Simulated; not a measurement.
# The nitrogen atom (quartet): density functionals in def2-QZVPP, part 2 of 2

Gaussian basis; def2-QZVPP, all electrons in the functionals, frozen cores in the correlation of double hybrids and RPA. Earlier steps stand in the parts before.

## (11) r2SCAN0 (unrestricted)

Contents of in.yaml:

```yaml
crystal:
  periodic: [false, false, false]
  atoms:
    - {symbol: N, position_ang: [0.000000, 0.000000, 0.000000]}
basis:
  gaussian: {orbitals: "def2-QZVPP.json"}
magnetization: {spin_polarized: true, initial_magnetization: 3}
hamiltonian: {xc: {name: r2SCAN0}}
```

Launch:

```bash
> dft run in.yaml --threads 1 --pin off --events-out ev --progress --plain --max-ram 2611MiB
```

Standard output:

```text
Functional definition: r2SCAN0
  name "r2SCAN0"
  cite "Bursch, Neugebauer, Ehlert & Grimme, J. Chem. Phys. 156, 134105 (2022) doi:10.1063/5.0086040"
  cite "Furness, Kaplan, Ning, Perdew & Sun, J. Phys. Chem. Lett. 11, 8208 (2020) doi:10.1021/acs.jpclett.0c02405"
  cite "Furness, Kaplan, Ning, Perdew & Sun, J. Phys. Chem. Lett. 11, 9248 (2020) doi:10.1021/acs.jpclett.0c03077"
  parent r2scan
  parameter a = 0.25
  parameter k0 = 0.174
  parameter k1 = 0.065
  parameter a1 = 4.9479
  exchange = (1 - a)*r2scan_x(k0 = k0, k1 = k1, a1 = a1) + a*exact_x
  correlation = r2scan_c
171 factors; their error is unknown
mean field evaluation 1: about -1485.1743 eV, gradient 6.5e0 eV
mean field evaluation 2: about -1485.2661 eV, gradient 2.8e0 eV
mean field evaluation 4: about -1485.2937 eV, gradient 6.6e-3 eV
mean field evaluation 8: about -1485.2933 eV, gradient 3.1e-4 eV
mean field -1485.29330188 eV, -54.5835220763 hartree, gradient 2.7e-5 eV, S^2 3.754796; 0 other end points of the search recorded, 0 dependent functions left out
reference -1485.29330851 eV, -54.5835223196 hartree; 5, 2 occupied and 52, 55 virtual orbitals, 171 factors
Total energy: -1485.29330851 eV, -54.5835223196 hartree
```

Wall time 0.62 s (1 thread of Intel Xeon, shared host).

From the report: ⟨S²⟩ of the determinant 3.755 (pure quartet: 3.75).

## (12) BHLYP (unrestricted)

in.yaml, as its differences from that of step 11:

```diff
@@ -7,2 +7,2 @@
 magnetization: {spin_polarized: true, initial_magnetization: 3}
-hamiltonian: {xc: {name: r2SCAN0}}
+hamiltonian: {xc: {name: BHLYP}}
```

Same command.

Standard output:

```text
Functional definition: BHLYP
  name "BHLYP"
  cite "Becke, J. Chem. Phys. 98, 1372 (1993) doi:10.1063/1.464304"
  cite "Becke, Phys. Rev. A 38, 3098 (1988) doi:10.1103/PhysRevA.38.3098"
  cite "Lee, Yang & Parr, Phys. Rev. B 37, 785 (1988) doi:10.1103/PhysRevB.37.785"
  parameter a = 0.5
  exchange = (1 - a)*b88_x + a*exact_x
  correlation = lyp_c
180 factors; their error is unknown
mean field evaluation 1: about -1485.4604 eV, gradient 5.4e0 eV
mean field evaluation 2: about -1485.5346 eV, gradient 1.7e0 eV
mean field evaluation 4: about -1485.5450 eV, gradient 1.0e-2 eV
mean field evaluation 8: about -1485.5496 eV, gradient 8.9e-5 eV
mean field -1485.54957689 eV, -54.5929400091 hartree, gradient 8.9e-5 eV, S^2 3.754197; 0 other end points of the search recorded, 0 dependent functions left out
reference -1485.54967371 eV, -54.5929435672 hartree; 5, 2 occupied and 52, 55 virtual orbitals, 180 factors
Total energy: -1485.54967371 eV, -54.5929435672 hartree
```

Wall time 0.54 s (1 thread of Intel Xeon, shared host).

From the report: ⟨S²⟩ of the determinant 3.754 (pure quartet: 3.75).

## (13) CAM-B3LYP (unrestricted)

in.yaml, as its differences from that of step 12:

```diff
@@ -7,2 +7,2 @@
 magnetization: {spin_polarized: true, initial_magnetization: 3}
-hamiltonian: {xc: {name: BHLYP}}
+hamiltonian: {xc: {name: CAM-B3LYP}}
```

The command is unchanged.

Standard output, shortened:

```text
Functional definition: CAM-B3LYP
  name "CAM-B3LYP"
  cite "Yanai, Tew & Handy, Chem. Phys. Lett. 393, 51 (2004) doi:10.1016/j.cplett.2004.06.011"
  cite "Iikura, Tsuneda, Yanai & Hirao, J. Chem. Phys. 115, 3540 (2001) doi:10.1063/1.1383587"
  cite "Becke, Phys. Rev. A 38, 3098 (1988) doi:10.1103/PhysRevA.38.3098"
  cite "Lee, Yang & Parr, Phys. Rev. B 37, 785 (1988) doi:10.1103/PhysRevB.37.785"
  cite "Vosko, Wilk & Nusair, Can. J. Phys. 58, 1200 (1980) doi:10.1139/p80-159"
[...]
  # Exact exchange under (alpha + beta erf(omega r))/r, Becke's under what is left of 1/r.
[...]
171 factors; their error is unknown
39 factors; integrals over basis functions are off by at most 7.0e-5 eV
[...]
mean field -1485.34399670 eV, -54.5853850765 hartree, gradient 1.3e-5 eV, S^2 3.753099; 0 other end points of the search recorded, 0 dependent functions left out
reference -1485.34407226 eV, -54.5853878532 hartree; 5, 2 occupied and 52, 55 virtual orbitals, 171 factors
Total energy: -1485.34407226 eV, -54.5853878532 hartree
```

It took 0.43 s on 1 thread of Intel Xeon, shared host.

From the report: ⟨S²⟩ of the determinant 3.753 (pure quartet: 3.75).

## (14) wB97X-V (unrestricted)

in.yaml, as its differences from that of step 13:

```diff
@@ -7,2 +7,2 @@
 magnetization: {spin_polarized: true, initial_magnetization: 3}
-hamiltonian: {xc: {name: CAM-B3LYP}}
+hamiltonian: {xc: {name: wB97X-V}}
```

Same command.

Standard output, shortened:

```text
Functional definition: wB97X-V
  name "wB97X-V"
  cite "Mardirossian & Head-Gordon, Phys. Chem. Chem. Phys. 16, 9904 (2014) doi:10.1039/C3CP54374A"
  cite "Becke, J. Chem. Phys. 107, 8554 (1997) doi:10.1063/1.475007"
  cite "Vydrov & Van Voorhis, J. Chem. Phys. 133, 244103 (2010) doi:10.1063/1.3521275"
[...]
      + integral(e_c_pw_opposite_spin*poly(b97_u_opposite, cos0, cos1)) + vv10(b, c)
171 factors; their error is unknown
39 factors; integrals over basis functions are off by at most 3.1e-5 eV
[...]
mean field -1485.43566090 eV, -54.5887536734 hartree, gradient 2.6e-5 eV, S^2 3.753412; 0 other end points of the search recorded, 0 dependent functions left out
reference -1485.43566246 eV, -54.5887537311 hartree; 5, 2 occupied and 52, 55 virtual orbitals, 171 factors
Total energy: -1485.43566246 eV, -54.5887537311 hartree
```

It took 0.79 s on 1 thread of Intel Xeon, shared host.

From the report: ⟨S²⟩ of the determinant 3.753 (pure quartet: 3.75).

## (15) wB97M-V (unrestricted)

in.yaml, as its differences from that of step 14:

```diff
@@ -7,2 +7,3 @@
 magnetization: {spin_polarized: true, initial_magnetization: 3}
-hamiltonian: {xc: {name: wB97X-V}}
+hamiltonian: {xc: {name: wB97M-V}}
+output: {orbitals: {seedname: orbitals}}
```

The command is unchanged.

Standard output, shortened:

```text
Functional definition: wB97M-V
  name "wB97M-V"
  cite "Mardirossian & Head-Gordon, J. Chem. Phys. 144, 214110 (2016) doi:10.1063/1.4952647"
  cite "Becke, J. Chem. Phys. 107, 8554 (1997) doi:10.1063/1.475007"
  cite "Vydrov & Van Voorhis, J. Chem. Phys. 133, 244103 (2010) doi:10.1063/1.3521275"
  # Of w^i u^j: cxij and so on, Table III.
[...]
  gx(w, u) = 1 - cx + cx01*u + cx10*w
  gss(w, u) = css00 + css04*u^4 + css10*w + css20*w^2 + css43*w^4*u^3
  gos(w, u) = cos00 + cos10*w + (cos20 + cos21*u)*w^2 + (cos60 + cos61*u)*w^6
[...]
      + integral(e_c_pw_mod_opposite_spin*gos(b97_w_opposite, b97_u_opposite)) + vv10(b, c)
171 factors; their error is unknown
39 factors; integrals over basis functions are off by at most 3.1e-5 eV
[...]
mean field -1485.60454015 eV, -54.5949598717 hartree, gradient 1.9e-5 eV, S^2 3.753064; 0 other end points of the search recorded, 0 dependent functions left out
reference -1485.60456418 eV, -54.5949607545 hartree; 5, 2 occupied and 52, 55 virtual orbitals, 171 factors
Total energy: -1485.60456418 eV, -54.5949607545 hartree
```

Wall time 0.82 s (1 thread of Intel Xeon, shared host).

From the report: ⟨S²⟩ of the determinant 3.753 (pure quartet: 3.75).

## (16) HSE06 (unrestricted)

in.yaml, as its differences from that of step 15:

```diff
@@ -7,3 +7,2 @@
 magnetization: {spin_polarized: true, initial_magnetization: 3}
-hamiltonian: {xc: {name: wB97M-V}}
-output: {orbitals: {seedname: orbitals}}
+hamiltonian: {xc: {name: HSE06}}
```

Same command.

Standard output, shortened:

```text
Functional definition: HSE06
  name "HSE06"
  cite "Heyd, Scuseria & Ernzerhof, J. Chem. Phys. 118, 8207 (2003) doi:10.1063/1.1564060"
  cite "Krukau, Vydrov, Izmaylov & Scuseria, J. Chem. Phys. 125, 224106 (2006) doi:10.1063/1.2404663"
  cite "Heyd & Scuseria, J. Chem. Phys. 120, 7274 (2004) doi:10.1063/1.1668634"
  cite "Ernzerhof & Perdew, J. Chem. Phys. 109, 3313 (1998) doi:10.1063/1.476928"
  cite "Perdew, Burke & Ernzerhof, Phys. Rev. Lett. 77, 3865 (1996) doi:10.1103/PhysRevLett.77.3865"
  parent pbe
[...]
  # The whole range is PBE's own exchange, as in plane waves. The composition of these papers is wPBEh.
[...]
171 factors; their error is unknown
15 factors; integrals over basis functions are off by at most 1.1e-5 eV
[...]
mean field -1484.20147135 eV, -54.5433980441 hartree, gradient 1.3e-5 eV, S^2 3.752889; 0 other end points of the search recorded, 0 dependent functions left out
reference -1484.20149894 eV, -54.5433990580 hartree; 5, 2 occupied and 52, 55 virtual orbitals, 171 factors
Total energy: -1484.20149894 eV, -54.5433990580 hartree
```

It took 0.49 s on 1 thread of Intel Xeon, shared host.

From the report: ⟨S²⟩ of the determinant 3.753 (pure quartet: 3.75).

## (17) B2PLYP (unrestricted)

in.yaml, as its differences from that of step 16:

```diff
@@ -7,2 +7,3 @@
 magnetization: {spin_polarized: true, initial_magnetization: 3}
-hamiltonian: {xc: {name: HSE06}}
+hamiltonian: {xc: {name: B2PLYP}}
+correlation: {electrons: outside_noble_gas}
```

Launched as before.

Standard output, shortened:

```text
Functional definition: B2PLYP
  name "B2PLYP"
  cite "Grimme, J. Chem. Phys. 124, 034108 (2006) doi:10.1063/1.2148954"
  cite "Becke, Phys. Rev. A 38, 3098 (1988) doi:10.1103/PhysRevA.38.3098"
  cite "Lee, Yang & Parr, Phys. Rev. B 37, 785 (1988) doi:10.1103/PhysRevB.37.785"
[...]
352 factors; integrals over basis functions are off by at most 2.0e-4 eV
[...]
mean field -1484.13930389 eV, -54.5411134323 hartree, gradient 3.7e-6 eV, S^2 3.754615; 0 other end points of the search recorded, 0 dependent functions left out
1 core orbitals not correlated: weight in the atoms' cores, before any rotation towards them, 1.000 or more for the frozen orbitals, at most 0.000 for the correlated occupied ones
reference -1484.13939447 eV, -54.5411167610 hartree; 4, 1 occupied and 52, 55 virtual orbitals, 352 factors
second order -3.30135713 eV of doubles, -0.00000000 eV of singles
Total energy: -1485.03076090 eV, -54.5738738730 hartree
```

Wall time 0.61 s (1 thread of Intel Xeon, shared host).

From the report: ⟨S²⟩ of the determinant 3.755 (pure quartet: 3.75).

## (18) PBE-QIDH (unrestricted)

in.yaml, as its differences from that of step 17:

```diff
@@ -7,3 +7,3 @@
 magnetization: {spin_polarized: true, initial_magnetization: 3}
-hamiltonian: {xc: {name: B2PLYP}}
+hamiltonian: {xc: {name: PBE-QIDH}}
 correlation: {electrons: outside_noble_gas}
```

The command is unchanged.

Standard output, shortened:

```text
Functional definition: PBE-QIDH
  name "PBE-QIDH"
  cite "Brémond, Sancho-García, Pérez-Jiménez & Adamo, J. Chem. Phys. 141, 031101 (2014) doi:10.1063/1.4890314"
  cite "Perdew, Burke & Ernzerhof, Phys. Rev. Lett. 77, 3865 (1996) doi:10.1103/PhysRevLett.77.3865"
[...]
352 factors; integrals over basis functions are off by at most 2.0e-4 eV
[...]
mean field -1483.24004726 eV, -54.5080663607 hartree, gradient 1.6e-6 eV, S^2 3.754627; 0 other end points of the search recorded, 0 dependent functions left out
1 core orbitals not correlated: weight in the atoms' cores, before any rotation towards them, 1.000 or more for the frozen orbitals, at most 0.000 for the correlated occupied ones
reference -1483.24005442 eV, -54.5080666238 hartree; 4, 1 occupied and 52, 55 virtual orbitals, 352 factors
second order -3.10482564 eV of doubles, -0.00000000 eV of singles
Total energy: -1484.27499630 eV, -54.5461000364 hartree
```

It took 0.73 s on 1 thread of Intel Xeon, shared host.

From the report: ⟨S²⟩ of the determinant 3.755 (pure quartet: 3.75).

## (19) Side by side

| functional | energy (eV) | ⟨S²⟩ | time |
| --- | --- | --- | --- |
| SPW92 | -1473.0608 | 3.753 | 0.33 s |
| PBE | -1483.9797 | 3.752 | 0.4 s |
| BLYP | -1485.5440 | 3.753 | 0.33 s |
| revPBE | -1485.4892 | 3.752 | 0.34 s |
| r2SCAN | -1485.2878 | 3.754 | 0.79 s |
| B97M-V | -1485.7639 | 3.756 | 0.85 s |
| PBE0 | -1484.2793 | 3.753 | 0.43 s |
| B3LYP | -1485.9243 | 3.753 | 0.37 s |
| r2SCANh | -1485.2891 | 3.755 | 0.64 s |
| r2SCAN0 | -1485.2933 | 3.755 | 0.62 s |
| BHLYP | -1485.5497 | 3.754 | 0.54 s |
| CAM-B3LYP | -1485.3441 | 3.753 | 0.43 s |
| wB97X-V | -1485.4357 | 3.753 | 0.79 s |
| wB97M-V | -1485.6046 | 3.753 | 0.82 s |
| HSE06 | -1484.2015 | 3.753 | 0.49 s |
| B2PLYP | -1485.0308 | 3.755 | 0.61 s |
| PBE-QIDH | -1484.2750 | 3.755 | 0.73 s |

Orbital levels of the runs that wrote orbitals: PBE HOMO -8.28, LUMO -4.09 eV; PBE0 HOMO -10.20, LUMO -2.30 eV; wB97M-V HOMO -12.52, LUMO -0.22 eV.

## (20) Outcome

This closing draws on all 2 parts.

```
                quantity                        value
spread of total energies                      12.9 eV
       quickest, slowest  SPW92 0.33 s, B97M-V 0.85 s
```

What this shows: Total energies of different functionals can't be ranked; only differences within one functional count. These atomic energies are the zero for atomisation energies at the same level.
